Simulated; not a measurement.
Q: SrO (rock salt, Fm-3m) is relaxed with PBEsol (plane waves, PAW). What lattice parameters of the conventional cell result?

A: a = 5.123 Å.

Q: Is it a metal or does it have a gap at this level?

A: A gap of 3.20 eV, indirect.

Measured, for comparison: a (Å) 5.160 [room temperature; 300 K; as given in Juan A. Santana, Jaron T. Krogel, Paul R. C. Kent et al., The Journal of Chemical Physics (2016), arXiv:1608.06321] against 5.123. The calculation is for a static lattice.

Symmetry was held in the PBEsol relaxation. Scalar-relativistic: spin–orbit coupling is off unless named, which matters more the heavier the elements.

Potentials: the earlier of the program's two PAW sets. The files were generated under PBE; for other functionals the program regenerates the frozen cores, and for LDA and PBEsol the local potential too.
